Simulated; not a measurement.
# SbH3: one molecule under many settings, part 2 of 2

Gaussian basis; the settings change from run to run. The steps go on from the part before.

## 10. LC-wPBE/def2-SVPD

Options: charge +1, multiplicity 2, restricted open-shell orbitals.

Input file in.yaml:

```yaml
crystal:
  periodic: [false, false, false]
  atoms:
    - {symbol: Sb, position_ang: [-0.005344, 0.005462, 0.738926]}
    - {symbol: H, position_ang: [1.416503, -0.029903, -0.235875]}
    - {symbol: H, position_ang: [-0.681192, 1.237419, -0.260405]}
    - {symbol: H, position_ang: [-0.729967, -1.212978, -0.242647]}
basis:
  gaussian: {orbitals: def2-SVPD}
total_charge: 1
magnetization: {spin_polarized: false, initial_magnetization: 1}
hamiltonian: {xc: {name: LC-wPBE}}
output: {forces: true}
```

Command:

```sh
> dft run in.yaml --threads 2 --pin off --events-out ev --progress --plain --max-ram 4352MiB
```

The program printed:

```text
Functional definition: LC-wPBE
  name "LC-wPBE"
  cite "Vydrov & Scuseria, J. Chem. Phys. 125, 234109 (2006) doi:10.1063/1.2409292"
  cite "Heyd & Scuseria, J. Chem. Phys. 120, 7274 (2004) doi:10.1063/1.1668634"
  cite "Ernzerhof & Perdew, J. Chem. Phys. 109, 3313 (1998) doi:10.1063/1.476928"
  cite "Perdew, Burke & Ernzerhof, Phys. Rev. Lett. 77, 3865 (1996) doi:10.1103/PhysRevLett.77.3865"
  parent pbe
  parameter omega = 0.4/bohr
  exchange = pbe_x_sr(omega) + exact_x_lr(omega)
  correlation = pbe_c
556 factors; their error is unknown
273 factors; integrals over basis functions are off by at most 1.9e-5 eV
mean field evaluation 1: about -6576.2623 eV, gradient 7.6e0 eV
mean field evaluation 2: about -6576.5761 eV, gradient 2.8e0 eV
mean field evaluation 4: about -6576.6154 eV, gradient 2.1e-1 eV
mean field evaluation 8: about -6576.6064 eV, gradient 1.6e-2 eV
mean field evaluation 16: about -6550.7492 eV, gradient 4.0e1 eV
mean field -6576.60643960 eV, -241.6858288714 hartree, gradient 2.5e-5 eV, S^2 0.750000; 0 other end points of the search recorded, 0 dependent functions left out
the calculation of the forces begins
reference -6576.60643961 eV, -241.6858288716 hartree; 13, 12 occupied and 43, 44 virtual orbitals, 556 factors
Total energy: -6576.60643961 eV, -241.6858288716 hartree
Atom 0 at    -0.005344     0.005462     0.738926 Å, force     0.024921    -0.025548    -3.456756 eV/Å
Atom 1 at     1.416503    -0.029903    -0.235875 Å, force     0.113176     0.006104     1.153111 eV/Å
Atom 2 at    -0.681192     1.237419    -0.260405 Å, force    -0.066956     0.114843     1.151061 eV/Å
Atom 3 at    -0.729967    -1.212978    -0.242647 Å, force    -0.071141    -0.095399     1.152584 eV/Å
Dipole moment:    -0.000075     0.000074     0.010051 e Å
```

It took 0.6 s on 2 threads of Intel Xeon 6975P-C, shared host.

Largest force 3.457 eV/Å.

## 11. B97/def2-TZVP

Options: a grid of angular degree 11, the search for lower states set to full.

Changes to in.yaml since step 10:

```diff
@@ -8,6 +8,4 @@
 basis:
-  gaussian: {orbitals: def2-SVPD}
-total_charge: 1
-magnetization: {spin_polarized: false, initial_magnetization: 1}
-hamiltonian: {xc: {name: LC-wPBE}}
-output: {forces: true}
+  gaussian: {orbitals: def2-TZVP, final_grid: {core_spheres: 5, valence_spheres: 4, degree: 11}}
+hamiltonian: {xc: {name: B97}}
+scf: {lower_state_search: full}
```

Launched as before.

The program printed:

```text
Functional definition: B97
  name "B97"
  cite "Becke, J. Chem. Phys. 107, 8554 (1997) doi:10.1063/1.475007"
  parameter cx = 0.1943
  parameter cx0 = 0.8094
  parameter cx1 = 0.5073
  parameter cx2 = 0.7481
  parameter css0 = 0.1737
  parameter css1 = 2.3487
  parameter css2 = -2.4868
  parameter cos0 = 0.9454
  parameter cos1 = 0.7471
  parameter cos2 = -4.5961
  exchange = spin_sum(e_x_unif_s*poly(b97_u_x, cx0, cx1, cx2)) + cx*exact_x
  correlation = spin_sum(e_c_pw_same_spin*poly(b97_u_same, css0, css1, css2))
      + integral(e_c_pw_opposite_spin*poly(b97_u_opposite, cos0, cos1, cos2))
568 factors; their error is unknown
mean field evaluation 1: about -6586.3130 eV, gradient 9.9e0 eV
mean field evaluation 2: about -6586.4373 eV, gradient 9.1e0 eV
mean field evaluation 4: about -6586.6398 eV, gradient 3.1e-1 eV
mean field evaluation 8: about -6586.8145 eV, gradient 2.0e-2 eV
mean field evaluation 16: about -6586.4885 eV, gradient 9.9e0 eV
mean field -6586.81451507 eV, -242.0609687255 hartree, gradient 1.5e-5 eV, S^2 0.000000; 0 other end points of the search recorded, 0 dependent functions left out
reference -6586.81454882 eV, -242.0609699658 hartree; 13, 13 occupied and 55, 55 virtual orbitals, 568 factors
Total energy: -6586.81454882 eV, -242.0609699658 hartree
```

Wall time 0.25 s (2 threads of Intel Xeon 6975P-C, shared host).

## 12. CAM-B3LYP/def2-TZVP

Options: a point charge of 2.00 e beside it, the search for lower states set to off.

Changes to in.yaml since step 11:

```diff
@@ -8,4 +8,4 @@
 basis:
-  gaussian: {orbitals: def2-TZVP, final_grid: {core_spheres: 5, valence_spheres: 4, degree: 11}}
-hamiltonian: {xc: {name: B97}}
-scf: {lower_state_search: full}
+  gaussian: {orbitals: def2-TZVP, point_charges: [{charge: 2.00, position_ang: [5.461, 0.561, 0.068]}]}
+hamiltonian: {xc: {name: CAM-B3LYP}}
+scf: {lower_state_search: off}
```

Launched as before.

The program printed:

```text
Functional definition: CAM-B3LYP
  name "CAM-B3LYP"
  cite "Yanai, Tew & Handy, Chem. Phys. Lett. 393, 51 (2004) doi:10.1016/j.cplett.2004.06.011"
  cite "Iikura, Tsuneda, Yanai & Hirao, J. Chem. Phys. 115, 3540 (2001) doi:10.1063/1.1383587"
  cite "Becke, Phys. Rev. A 38, 3098 (1988) doi:10.1103/PhysRevA.38.3098"
  cite "Lee, Yang & Parr, Phys. Rev. B 37, 785 (1988) doi:10.1103/PhysRevB.37.785"
  cite "Vosko, Wilk & Nusair, Can. J. Phys. 58, 1200 (1980) doi:10.1139/p80-159"
  parameter alpha = 0.19
  parameter beta = 0.46
  parameter omega = 0.33/bohr
  parameter ac = 0.81
  # Exact exchange under (alpha + beta erf(omega r))/r, Becke's under what is left of 1/r.
  exchange = (1 - alpha - beta)*b88_x + beta*b88_x_sr(omega) + alpha*exact_x + beta*exact_x_lr(omega)
  correlation = (1 - ac)*vwn5_c + ac*lyp_c
these checks for a lower state are left out or cut short: stability, starts, cluster_reference, orbital_swaps, neighbouring_geometries, increment
568 factors; their error is unknown
150 factors; integrals over basis functions are off by at most 2.5e-5 eV
mean field evaluation 1: about -6585.4877 eV, gradient 9.1e0 eV
mean field evaluation 2: about -6585.6169 eV, gradient 7.3e0 eV
mean field evaluation 4: about -6585.7050 eV, gradient 1.5e-1 eV
mean field evaluation 8: about -6585.8406 eV, gradient 1.1e-1 eV
mean field evaluation 16: about -6585.8406 eV, gradient 2.3e-6 eV
mean field -6585.84059058 eV, -242.0251776606 hartree, gradient 2.3e-6 eV, S^2 0.000000; 0 other end points of the search recorded, 0 dependent functions left out
reference -6585.84069571 eV, -242.0251815241 hartree; 13, 13 occupied and 55, 55 virtual orbitals, 568 factors
Total energy: -6585.84069571 eV, -242.0251815241 hartree
Checks for a lower state left out: stability, starts, cluster_reference, orbital_swaps, neighbouring_geometries, increment
```

Run time: 0.3 s. Hardware: 2 threads of Intel Xeon 6975P-C, shared host.

## 13. All runs side by side

```tsv
level	charge	multiplicity	geometry	functions	energy (eV)	time
rPW86-PBE/def2-mTZVP	0	1	relaxed	45	-6592.414	0.45 s
PBE0-DH/def2-mTZVPP	-1	2	relaxed	51	-6581.211	1.8 s
wB97M-V/def2-mTZVP	0	1	scaled	45	-6584.156	0.95 s
CAM-B3LYP/def2-SVP	0	3	relaxed	41	-6579.934	0.85 s
PBE0/def2-SVPD	0	3	relaxed	56	-6580.639	2.5 s
r2SCAN50/def2-mTZVPP	0	1	relaxed	51	-6586.563	0.6 s
HSE06/def2-mTZVPP	1	2	shaken	51	-6575.498	0.55 s
wB97/def2-SVP	0	1	relaxed	41	-6586.567	0.45 s
LC-wPBE/def2-SVPD	1	2	relaxed	56	-6576.606	0.6 s
B97/def2-TZVP	0	1	relaxed	68	-6586.815	0.25 s
CAM-B3LYP/def2-TZVP	0	1	relaxed, point charge	68	-6585.841	0.3 s
```

## 14. What came out

This closing draws on all 2 parts.

| quantity | value |
| --- | --- |
| runs | 11 |
| quickest | B97/def2-TZVP, 0.25 s |
| slowest | PBE0/def2-SVPD, 2.5 s |
| spread of total energies, same state and geometry | 5.9 eV |
| dipole, same state and geometry | 0.23 to 0.56 D |

What this shows: Run time spans a factor of 10, from B97/def2-TZVP to PBE0/def2-SVPD. The jobs differ in tasks and options as well as level. Total energies at one charge and spin differ by 6 eV between levels, so only differences within one level mean anything. At the PBE-D4/def2-TZVP geometry and in the same state, runs without warnings or point charges leave forces up to 0.95 eV/Å (r2SCAN50/def2-mTZVPP), against 1.2 eV/Å where the atoms were moved.
